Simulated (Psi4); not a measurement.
**C3H6 (SMILES C=CC) at wB97M-V/cc-pVDZ**

Aim: the vertical singlet–triplet gap of C3H6 at wB97M-V/cc-pVDZ, from 2 runs. 

The results are computed with Psi4 1.11.

**What was measured.**

From NIST CCCBDB, for the gas: dipole moment 0.36 D.

How close the calculation comes is told below.

## (1) Starting point

C3H6: 9 atoms, total charge 0, spin state singlet. As SMILES, `C=CC`. The coordinates come from a PBE0-D4/def2-TZVP relaxation.

Bond lengths: C1–C2 1.325 Å, C2–C3 1.490 Å, C1–H4 1.086 Å, C1–H5 1.084 Å, C2–H6 1.088 Å, C3–H7 1.095 Å, C3–H8 1.095 Å, C3–H9 1.092 Å. Some angles: C1–C2–C3 125.1°, C1–C2–H6 118.7°, C3–C2–H6 116.2°, C2–C1–H4 121.4°, C2–C1–H5 121.6°, C2–C3–H7 111.0°, C2–C3–H8 111.0°, C2–C3–H9 111.5°, H4–C1–H5 117.0°, H7–C3–H8 106.6°.

## (2) A single-point energy at wB97M-V/cc-pVDZ

File c3h6.json:

```json
{
 "schema_name": "qcschema_input",
 "schema_version": 1,
 "molecule": {
  "schema_name": "qcschema_molecule",
  "schema_version": 2,
  "symbols": ["C", "C", "C", "H", "H", "H", "H", "H", "H"],
  "geometry": [-2.13425669, 1.04709725, -1.0964191, 0.29782084, 0.50323407, -0.84546347, 1.40765699, -1.02725512, 1.24041623, -3.52396128, 0.38304749, 0.25964837, -2.82608542, 2.1728071, -2.66111233, 1.61949529, 1.21225931, -2.25312046, 2.38407848, -2.69342665, 0.49945461, 2.81644782, 0.06311685, 2.29185984, -0.041385, -1.66125824, 2.56492527],
  "molecular_charge": 0,
  "molecular_multiplicity": 1,
  "fix_symmetry": "c1"
 },
 "driver": "energy",
 "model": {
  "method": "wb97m-v",
  "basis": "cc-pVDZ"
 },
 "keywords": {
  "puream": true,
  "e_convergence": 1e-09,
  "d_convergence": 1e-08,
  "scf_type": "pk",
  "dft_radial_points": 99,
  "dft_spherical_points": 590
 }
}
```

The run is started by

```console
$ psi4 --qcschema c3h6.json -n 1 --memory 1600MB
```

stdout:

```text
[...]
  Running in c1 symmetry.
[...]
  Nuclear repulsion =   70.998120808223661
[...]
  Multiplicity = 1
[...]
  Nalpha       = 12
  Nbeta        = 12
[...]
    Number of basis functions: 72
[...]
   @RKS iter   1:  -117.67895240225511   -5.12046e-01   7.00875e-03 ADIIS/DIIS
[...]
   @RKS iter  11:  -117.83020393208091   -4.61853e-12   6.24550e-09 DIIS
[...]
    Orbital Energies [Eh]
    ---------------------
    Doubly Occupied:
       1A    -10.358190     2A    -10.351109     3A    -10.344137
       4A     -0.908714     5A     -0.801231     6A     -0.660677
       7A     -0.569786     8A     -0.519939     9A     -0.512487
      10A     -0.466013    11A     -0.437265    12A     -0.349228
[...]
  @RKS Final Energy:  -117.83020393208091
   => Energetics <=
    Nuclear Repulsion Energy =             70.9981208082236606
    One-Electron Energy =                -297.2372715760383812
    Two-Electron Energy =                 121.0082649631188758
    DFT Exchange-Correlation Energy =     -12.6946334768963887
    Empirical Dispersion Energy =           0.0000000000000000
    VV10 Nonlocal Energy =                  0.0953153495113235
    Total Energy =                       -117.8302039320809058
[...]
 Multipole Moments:
 ------------------------------------------------------------------------------------
     Multipole            Electronic (a.u.)      Nuclear  (a.u.)        Total (a.u.)
 ------------------------------------------------------------------------------------
 L = 1.  Multiply by 2.5417464519 to convert [e a0] to [Debye]
 Dipole X            :         -0.4112614            0.5462822            0.1350208
 Dipole Y            :          0.6092315           -0.6666795           -0.0574480
 Dipole Z            :         -0.8380538            0.8939091            0.0558553
 Magnitude           :                                                    0.1570054
[...]
```

The result, in JSON:

```text
{
 "driver": "energy",
 "model": {
  "method": "wb97m-v",
  "basis": "cc-pVDZ"
 },
 "success": true,
 "return_result": -117.8302039320809,
 "properties": {
  "calcinfo_nbasis": 72,
  "calcinfo_nmo": 72,
  "calcinfo_nalpha": 12,
  "calcinfo_nbeta": 12,
  "calcinfo_natom": 9,
  "nuclear_repulsion_energy": 70.99812080822366,
  "return_energy": -117.8302039320809,
  "scf_one_electron_energy": -297.2372715760384,
  "scf_two_electron_energy": 121.00826496311888,
  "scf_vv10_energy": 0.0953153495113235,
  "scf_xc_energy": -12.694633476896389,
  "scf_dipole_moment": [0.13502083435489598, -0.05744797662372847, 0.0558553051586983],
  "scf_total_energy": -117.8302039320809,
  "scf_iterations": 11
 }
}
```

Wall time 3.1 min (1 thread of AMD EPYC 7R43 (Zen 3), shared host); peak memory 1.1 GiB.

## (3) The triplet at the same level

File c3h6.xyz:

```xyz
9
C3H6
C     -1.129400     0.554100    -0.580200
C      0.157600     0.266300    -0.447400
C      0.744900    -0.543600     0.656400
H     -1.864800     0.202700     0.137400
H     -1.495500     1.149800    -1.408200
H      0.857000     0.641500    -1.192300
H      1.261600    -1.425300     0.264300
H      1.490400     0.033400     1.212800
H     -0.021900    -0.879100     1.357300
```

File c3h6.py:

```python
import psi4

psi4.set_memory(1600000000)
psi4.set_num_threads(1)
psi4.set_output_file('run.log', False)

with open('c3h6.xyz') as f:
    atoms = ''.join(f.readlines()[2:])
mol = psi4.geometry('0 3\n' + atoms + 'symmetry c1\nno_reorient\nno_com')

psi4.set_options({
    'basis': 'cc-pVDZ',
    'reference': 'uks',
    'puream': True,
    'e_convergence': 1e-09,
    'd_convergence': 1e-08,
    'scf_type': 'pk',
    'dft_radial_points': 99,
    'dft_spherical_points': 590,
    'maxiter': 200,
})

energy_value = psi4.energy('wb97m-v')
print(f'wb97m-v energy: {energy_value:.10f} Eh')
```

The run is started by

```console
$ python c3h6.py
```

run.log:

```text
[...]
  Running in c1 symmetry.
[...]
  Nuclear repulsion =   70.998120861376321
[...]
  Multiplicity = 3
[...]
  Nalpha       = 13
  Nbeta        = 11
[...]
    Number of basis functions: 72
[...]
   @UKS iter   1:  -117.49110481878954   -3.24198e-01   7.01344e-03 DIIS/ADIIS
[...]
   @UKS iter  13:  -117.65763628748860   -1.39266e-12   3.87341e-09 DIIS
[...]
   @S^2 Observed:                2.005538088E+00
[...]
    Orbital Energies [Eh]
    ---------------------
    Alpha Occupied:
       1A    -10.351182     2A    -10.351022     3A    -10.346668
       4A     -0.931569     5A     -0.813612     6A     -0.671977
       7A     -0.581792     8A     -0.529958     9A     -0.523687
      10A     -0.472916    11A     -0.440025    12A     -0.411878
      13A     -0.176697
    Alpha Virtual:
      14A      0.146985    15A      0.169151    16A      0.183228
      17A      0.215267    18A      0.223737    19A      0.235227
      20A      0.331727    21A      0.433617    22A      0.487961
      23A      0.512551    24A      0.516568    25A      0.577356
[...]
  @UKS Final Energy:  -117.65763628748860
   => Energetics <=
    Nuclear Repulsion Energy =             70.9981208613763215
    One-Electron Energy =                -297.0032874513889851
    Two-Electron Energy =                 120.9802248669642637
    DFT Exchange-Correlation Energy =     -12.7281164939180069
    Empirical Dispersion Energy =           0.0000000000000000
    VV10 Nonlocal Energy =                  0.0954219294778072
    Total Energy =                       -117.6576362874886001
[...]
 Multipole Moments:
 ------------------------------------------------------------------------------------
     Multipole            Electronic (a.u.)      Nuclear  (a.u.)        Total (a.u.)
 ------------------------------------------------------------------------------------
 L = 1.  Multiply by 2.5417464519 to convert [e a0] to [Debye]
 Dipole X            :          2.2373681           -2.1440833            0.0932848
 Dipole Y            :         -2.6624002            2.6150030           -0.0473972
 Dipole Z            :          3.5575899           -3.5071427            0.0504471
 Magnitude           :                                                    0.1161614
[...]
```

The script printed:

```text
wb97m-v energy: -117.6576362875 Eh
```

Run time: 3.9 min. Hardware: 1 thread of AMD EPYC 7R43 (Zen 3), shared host; peak memory 1.1 GiB.

## (4) Summary of results

At wB97M-V/cc-pVDZ:

```
                                        quantity          value
                           singlet: total energy  -117.83020 Eh
                          singlet: dipole moment         0.40 D
                            singlet: HOMO energy       -9.50 eV
                            singlet: LUMO energy        3.03 eV
                          singlet: HOMO–LUMO gap       12.53 eV
                           triplet: total energy  -117.65764 Eh
                          triplet: dipole moment         0.30 D
     triplet: HOMO energy (highest over α and β)       -4.81 eV
      triplet: LUMO energy (lowest over α and β)       -1.50 eV
                                   triplet: ⟨S²⟩          2.006
vertical energy of the triplet above the singlet       4.696 eV
```

In words: At this shape the triplet lies 4.70 eV (108 kcal/mol) above the singlet. At wB97M-V/cc-pVDZ: The measured dipole moment is 0.36 D (NIST CCCBDB); the computed value is 0.04 D (11 %) too high.
